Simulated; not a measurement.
# C2H4FNO: one molecule under many settings, part 2 of 2

Gaussian basis; the settings change from run to run. Earlier steps stand in the parts before.

**7. wB97/STO-3G**

This run has atoms shaken by 0.08 Å.

in.yaml reads:

```yaml
crystal:
  periodic: [false, false, false]
  atoms:
    - {symbol: O, position_ang: [-1.602672, 0.192512, 1.174074]}
    - {symbol: C, position_ang: [-0.349216, 0.492640, 0.985059]}
    - {symbol: N, position_ang: [0.492852, 0.262692, 0.215095]}
    - {symbol: C, position_ang: [0.194907, -0.689545, -0.830544]}
    - {symbol: F, position_ang: [0.024046, 0.093770, -2.046367]}
    - {symbol: H, position_ang: [-0.294502, 1.291510, 1.901620]}
    - {symbol: H, position_ang: [1.283583, 0.609329, 0.233288]}
    - {symbol: H, position_ang: [-0.710298, -1.129366, -0.583769]}
    - {symbol: H, position_ang: [1.224340, -1.251703, -1.111667]}
basis:
  gaussian: {orbitals: STO-3G}
hamiltonian: {xc: {name: wB97}}
output: {forces: true}
```

Command:

```console
dft run in.yaml --threads 2 --pin off --events-out ev --progress --plain --max-ram 4352MiB
```

Log, shortened:

```text
Functional definition: wB97
  name "wB97"
  cite "Chai & Head-Gordon, J. Chem. Phys. 128, 084106 (2008) doi:10.1063/1.2834918"
  cite "Becke, J. Chem. Phys. 107, 8554 (1997) doi:10.1063/1.475007"
[...]
  # The coefficients of nought are those of the uniform gas.
[...]
      + integral(e_c_pw_opposite_spin*poly(b97_u_opposite, 1, cos1, cos2, cos3, cos4))
417 factors; integrals over basis functions are off by at most 3.0e-5 eV
164 factors; integrals over basis functions are off by at most 1.3e-6 eV
[...]
mean field -8273.29586097 eV, -304.0380150492 hartree, gradient 6.0e-5 eV, S^2 0.000000; 0 other end points of the search recorded, 0 dependent functions left out
[...]
reference -8273.29585628 eV, -304.0380148768 hartree; 20, 20 occupied and 9, 9 virtual orbitals, 417 factors
Total energy: -8273.29585628 eV, -304.0380148768 hartree
Atom 0 at    -1.602672     0.192512     1.174074 Å, force     1.839450    -1.959132    -2.845354 eV/Å
Atom 1 at    -0.349216     0.492640     0.985059 Å, force   -21.228279     8.498740    21.084619 eV/Å
Atom 2 at     0.492852     0.262692     0.215095 Å, force     2.539881   -10.415059   -13.619978 eV/Å
Atom 3 at     0.194907    -0.689545    -0.830544 Å, force     6.381033     2.440158    -5.900607 eV/Å
Atom 4 at     0.024046     0.093770    -2.046367 Å, force    -0.445379    -0.891592     0.992810 eV/Å
Atom 5 at    -0.294502     1.291510     1.901620 Å, force     3.113171    -1.123441    -2.496974 eV/Å
Atom 6 at     1.283583     0.609329     0.233288 Å, force    13.585238     5.928990     0.239896 eV/Å
Atom 7 at    -0.710298    -1.129366    -0.583769 Å, force    -2.853872    -2.539395     1.084315 eV/Å
Atom 8 at     1.224340    -1.251703    -1.111667 Å, force    -2.931244     0.060731     1.461273 eV/Å
Dipole moment:     0.681800    -0.098689    -0.146291 e Å
```

It took 1.6 s on 2 threads of AMD EPYC 7B13, shared host.

Largest force 31.104 eV/Å, dipole 3.38 D.

**8. PBE0/pcseg-2**

This run has D3(BJ) dispersion.

in.yaml reads:

```yaml
crystal:
  periodic: [false, false, false]
  atoms:
    - {symbol: O, position_ang: [-1.594752, 0.219370, 1.164143]}
    - {symbol: C, position_ang: [-0.461410, 0.619794, 1.116582]}
    - {symbol: N, position_ang: [0.475571, 0.212350, 0.210924]}
    - {symbol: C, position_ang: [0.166736, -0.652683, -0.863897]}
    - {symbol: F, position_ang: [-0.120884, 0.060288, -2.014270]}
    - {symbol: H, position_ang: [-0.053043, 1.356346, 1.832742]}
    - {symbol: H, position_ang: [1.372242, 0.669007, 0.225068]}
    - {symbol: H, position_ang: [-0.714438, -1.234978, -0.596647]}
    - {symbol: H, position_ang: [1.018578, -1.295793, -1.091746]}
basis:
  gaussian: {orbitals: pcseg-2}
hamiltonian: {xc: {name: PBE0}, dispersion: d3bj}
output: {forces: true}
```

The command is unchanged.

Log, shortened:

```text
Functional definition: PBE0
  name "PBE0"
  cite "Adamo & Barone, J. Chem. Phys. 110, 6158 (1999) doi:10.1063/1.478522"
  cite "Perdew, Burke & Ernzerhof, Phys. Rev. Lett. 77, 3865 (1996) doi:10.1103/PhysRevLett.77.3865"
  parent pbe
[...]
989 factors; their error is unknown
[...]
mean field -8387.62897104 eV, -308.2396793464 hartree, gradient 4.8e-5 eV, S^2 0.000000; 0 other end points of the search recorded, 0 dependent functions left out
[...]
reference -8387.62900238 eV, -308.2396804983 hartree; 20, 20 occupied and 186, 186 virtual orbitals, 989 factors
Total energy: -8387.74933791 eV, -308.2441027475 hartree
Atom 0 at    -1.594752     0.219370     1.164143 Å, force     0.005230     0.000361     0.000485 eV/Å
Atom 1 at    -0.461410     0.619794     1.116582 Å, force     0.005101     0.032399     0.044661 eV/Å
Atom 2 at     0.475571     0.212350     0.210924 Å, force     0.048732     0.030002    -0.006575 eV/Å
Atom 3 at     0.166736    -0.652683    -0.863897 Å, force     0.008019    -0.054785     0.003686 eV/Å
Atom 4 at    -0.120884     0.060288    -2.014270 Å, force    -0.005272     0.000771    -0.012406 eV/Å
Atom 5 at    -0.053043     1.356346     1.832742 Å, force    -0.018722    -0.032159    -0.032308 eV/Å
Atom 6 at     1.372242     0.669007     0.225068 Å, force    -0.039046    -0.024756     0.004034 eV/Å
Atom 7 at    -0.714438    -1.234978    -0.596647 Å, force     0.035856     0.023835    -0.012445 eV/Å
Atom 8 at     1.018578    -1.295793    -1.091746 Å, force    -0.039898     0.024334     0.010868 eV/Å
Dipole moment:     0.794702    -0.022096     0.123046 e Å
```

It took 3.5 s on 2 threads of AMD EPYC 7B13, shared host.

Largest force 0.058 eV/Å, dipole 3.86 D.

**9. BLYP/6-31G***

Options: D4 dispersion.

Changes to in.yaml since step 8:

```diff
@@ -13,4 +13,4 @@
 basis:
-  gaussian: {orbitals: pcseg-2}
-hamiltonian: {xc: {name: PBE0}, dispersion: d3bj}
+  gaussian: {orbitals: "6-31G*"}
+hamiltonian: {xc: {name: BLYP}, dispersion: d4}
 output: {forces: true}
```

Same command.

Log, shortened:

```text
Functional definition: BLYP
  name "BLYP"
  cite "Becke, Phys. Rev. A 38, 3098 (1988) doi:10.1103/PhysRevA.38.3098"
  cite "Lee, Yang & Parr, Phys. Rev. B 37, 785 (1988) doi:10.1103/PhysRevB.37.785"
[...]
949 factors; their error is unknown
[...]
mean field -8390.77209214 eV, -308.3551869164 hartree, gradient 5.0e-5 eV, S^2 0.000000; 0 other end points of the search recorded, 0 dependent functions left out
[...]
reference -8390.77231119 eV, -308.3551949663 hartree; 20, 20 occupied and 63, 63 virtual orbitals, 949 factors
Total energy: -8391.08538869 eV, -308.3667003525 hartree
Atom 0 at    -1.594752     0.219370     1.164143 Å, force    -2.018962    -0.700656     0.112942 eV/Å
Atom 1 at    -0.461410     0.619794     1.116582 Å, force     0.975095     0.762540     0.384055 eV/Å
Atom 2 at     0.475571     0.212350     0.210924 Å, force     0.452230    -0.160887     0.128773 eV/Å
Atom 3 at     0.166736    -0.652683    -0.863897 Å, force    -0.036887    -0.454354    -0.205553 eV/Å
Atom 4 at    -0.120884     0.060288    -2.014270 Å, force    -0.224621     0.505957    -0.873187 eV/Å
Atom 5 at    -0.053043     1.356346     1.832742 Å, force     0.213225     0.280212     0.247473 eV/Å
Atom 6 at     1.372242     0.669007     0.225068 Å, force     0.553518     0.285140    -0.024901 eV/Å
Atom 7 at    -0.714438    -1.234978    -0.596647 Å, force    -0.212736    -0.231793     0.189702 eV/Å
Atom 8 at     1.018578    -1.295793    -1.091746 Å, force     0.299138    -0.286158     0.040696 eV/Å
Dipole moment:     0.721271    -0.011257     0.072425 e Å
```

Run time: 1.1 s. Hardware: 2 threads of AMD EPYC 7B13, shared host.

Largest force 2.140 eV/Å, dipole 3.48 D.

**10. PBE-QIDH/aug-cc-pVTZ**

Set apart from the defaults: atoms shaken by 0.08 Å, the search for lower states set to full.

in.yaml reads:

```yaml
crystal:
  periodic: [false, false, false]
  atoms:
    - {symbol: O, position_ang: [-1.557545, 0.143682, 1.243187]}
    - {symbol: C, position_ang: [-0.407085, 0.660341, 0.974795]}
    - {symbol: N, position_ang: [0.612724, 0.253418, 0.201361]}
    - {symbol: C, position_ang: [0.115748, -0.605763, -0.736509]}
    - {symbol: F, position_ang: [-0.067516, 0.052050, -1.969629]}
    - {symbol: H, position_ang: [-0.051875, 1.352339, 1.734928]}
    - {symbol: H, position_ang: [1.199061, 0.615387, 0.182804]}
    - {symbol: H, position_ang: [-0.727823, -1.224673, -0.644641]}
    - {symbol: H, position_ang: [1.008542, -1.436963, -1.091428]}
basis:
  gaussian: {orbitals: aug-cc-pVTZ}
hamiltonian: {xc: {name: PBE-QIDH}}
scf: {lower_state_search: full}
output: {forces: true}
```

Same command.

Log, shortened:

```text
Functional definition: PBE-QIDH
  name "PBE-QIDH"
  cite "Brémond, Sancho-García, Pérez-Jiménez & Adamo, J. Chem. Phys. 141, 031101 (2014) doi:10.1063/1.4890314"
  cite "Perdew, Burke & Ernzerhof, Phys. Rev. Lett. 77, 3865 (1996) doi:10.1103/PhysRevLett.77.3865"
[...]
1885 factors; integrals over basis functions are off by at most 9.5e-4 eV
[...]
mean field -8369.35135428 eV, -307.5679893196 hartree, gradient 1.3e-6 eV, S^2 0.000000; 0 other end points of the search recorded, 0 dependent functions left out
5 core orbitals not correlated: weight in the atoms' cores, before any rotation towards them, 1.000 or more for the frozen orbitals, at most 0.000 for the correlated occupied ones
reference -8369.35137074 eV, -307.5679899244 hartree; 15, 15 occupied and 302, 302 virtual orbitals, 1885 factors
second order -31.82842452 eV of doubles, -0.00000000 eV of singles
[...]
Total energy: -8379.96084558 eV, -307.9578809335 hartree
Atom 0 at    -1.557545     0.143682     1.243187 Å, force     4.613695     1.771789    -2.564695 eV/Å
Atom 1 at    -0.407085     0.660341     0.974795 Å, force    -3.487110    -1.019926     5.151365 eV/Å
Atom 2 at     0.612724     0.253418     0.201361 Å, force   -41.761851   -23.978004     1.735359 eV/Å
Atom 3 at     0.115748    -0.605763    -0.736509 Å, force     5.785020    -3.715317    -5.915011 eV/Å
Atom 4 at    -0.067516     0.052050    -1.969629 Å, force    -0.288857     0.227654     0.636638 eV/Å
Atom 5 at    -0.051875     1.352339     1.734928 Å, force    -0.075131     0.861556    -0.237606 eV/Å
Atom 6 at     1.199061     0.615387     0.182804 Å, force    38.694927    23.420368    -1.712451 eV/Å
Atom 7 at    -0.727823    -1.224673    -0.644641 Å, force    -1.185319     0.167172     1.540806 eV/Å
Atom 8 at     1.008542    -1.436963    -1.091428 Å, force    -2.295374     2.264708     1.365594 eV/Å
Dipole moment:     0.725653     0.029203     0.077020 e Å
```

Run time: 43 s. Hardware: 2 threads of AMD EPYC 7B13, shared host; peak memory 1.4 GiB.

Largest force 48.187 eV/Å, dipole 3.51 D.

**11. The runs in one table**

```csv
level,charge,multiplicity,geometry,functions,energy (eV),time
wB97M-V/pcseg-2,0,1,scaled,206,-8390.674,9 s
SVWN5/def2-SVPD,0,3,relaxed,138,-8319.363,14 s
B3LYP/def2-TZVPP,0,1,"relaxed, point charge",211,-8396.920,3 s
B2PLYP/x2c-TZVPPall,0,1,shaken,211,-8395.265,20 s
PBE/6-31G,0,1,relaxed,53,-8381.429,0.9 s
wB97/STO-3G,0,1,shaken,29,-8273.296,1.6 s
PBE0/pcseg-2,0,1,relaxed,206,-8387.749,3.5 s
BLYP/6-31G*,0,1,relaxed,83,-8391.085,1.1 s
PBE-QIDH/aug-cc-pVTZ,0,1,shaken,322,-8379.961,43 s
```

**12. What came out**

This closing draws on all 2 parts.

```
                                         quantity                       value
                                             runs                           9
                                         quickest            PBE/6-31G, 0.9 s
                                          slowest  PBE-QIDH/aug-cc-pVTZ, 43 s
spread of total energies, same state and geometry                      9.7 eV
                  dipole, same state and geometry              3.48 to 3.86 D
```

In words: Run time spans a factor of 47, from PBE/6-31G to PBE-QIDH/aug-cc-pVTZ. The jobs differ in tasks and options as well as level. At the PBE0-D4/def2-TZVP geometry and in the same state, runs without warnings or point charges leave forces up to 3.81 eV/Å (PBE/6-31G), against 48.2 eV/Å where the atoms were moved. At that geometry and state the dipole changes by 11 % between the lowest and highest value.
